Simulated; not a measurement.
**CSO (singlet): inputs that go wrong at distance O2–S3 = 3.135 Å**

2 inputs are run for CSO (singlet) as typed; the log has to tell whether the result can be used and what must change.

The runs use an electronic-structure code, Gaussian basis; the settings change from run to run.

### Step 1. The system

The geometry derives from a PBE0/def2-TZVP stationary point (not a proven minimum). One bond is set to the value named and the two fragments are kept rigid.

3 atoms, charge 0, spin multiplicity 1.

Atoms are counted from 1 here; the program's logs count them from 0.

Bond lengths: C1–O2 1.148 Å.

Geometry (Å):

```
C     0.0000    0.0000   -1.8101
O     0.0000    0.0000   -0.6624
S     0.0000    0.0000    2.4726
```

### Step 2. Try 1

Contents of in.yaml:

```yaml
crystal:
  periodic: [false, false, false]
  atoms:
    - {symbol: C, position_ang: [0.000000, 0.000000, -1.810133]}
    - {symbol: O, position_ang: [0.000000, 0.000000, -0.662433]}
    - {symbol: S, position_ang: [0.000000, 0.000000, 2.472567]}
basis:
  gaussian: {orbitals: "6-31++G**"}
magnetization: {spin_polarized: false}
correlation: {method: fic_mrcisd_q, electrons: outside_noble_gas}
```

Run with:

```bash
$ dft run in.yaml --threads 1 --pin off --events-out ev --progress --plain --max-ram 2393MiB
```

The program printed:

```text
Error: this correlation method needs an active space: name one as the reference
```

Run time: 0.03 s. Hardware: 1 thread of Arm Neoverse V1, shared host.

Diagnosis: The run was refused. This method needs an active space and has none. To mend it, add an active_space block.

### Step 3. Try 2

Contents of in.yaml:

```yaml
crystal:
  periodic: [false, false, false]
  atoms:
    - {symbol: C, position_ang: [0.000000, 0.000000, -1.810133]}
    - {symbol: O, position_ang: [0.000000, 0.000000, -0.662433]}
    - {symbol: S, position_ang: [0.000000, 0.000000, 2.472567]}
basis:
  gaussian: {orbitals: cc-pVDZ}
correlation: {active_space: {window: {electrons: 2, orbitals: 2}, states: [{multiplicity: 1, irrep: E1u, weights: [1]}]}}
```

The command is unchanged.

The program printed:

```text
Functional definition: HF
  name "HF"
  cite "Fock, Z. Phys. 61, 126 (1930) doi:10.1007/BF01340294"
  parent pbe
  exchange = exact_x
  correlation = 0
797 factors; integrals over basis functions are off by at most 1.9e-7 eV
mean field evaluation 1: about -13880.9244 eV, gradient 2.4e1 eV
mean field evaluation 2: about -13880.9286 eV, gradient 2.4e1 eV
mean field evaluation 4: about -13882.2214 eV, gradient 2.2e0 eV
mean field evaluation 8: about -13882.2390 eV, gradient 4.0e-4 eV
mean field evaluation 16: about -13882.0324 eV, gradient 3.9e-3 eV
mean field evaluation 32: about -13882.2383 eV, gradient 1.0e0 eV
mean field -13882.23904194 eV, -510.1628750719 hartree, gradient 2.2e-6 eV, S^2 0.000000; 7 other end points of the search recorded, 0 dependent functions left out
reference -13882.23904194 eV, -510.1628750719 hartree; 15, 15 occupied and 31, 31 virtual orbitals, 797 factors
Error: the irrep E1u is not accepted for these orbitals, which take A1, B1, B2, A2, or 1 to 4
```

Run time: 0.84 s. Hardware: 1 thread of Arm Neoverse V1, shared host.

**Diagnosis.** The run stopped with an error. The symmetry label isn't in the molecule's group. To mend it, name an irrep that the log lists.

### Step 4. How the runs ended

| try | level | ended | cause | time |
| --- | --- | --- | --- | --- |
| 1 | 'fic_mrcisd_q'/6-31++G** | refused | this method needs an active space and has none | 0.03 s |
| 2 | CASSCF(2,2)/cc-pVDZ | stopped by an error | the symmetry label isn't in the molecule's group | 0.84 s |

1 refused, 1 stopped by an error.
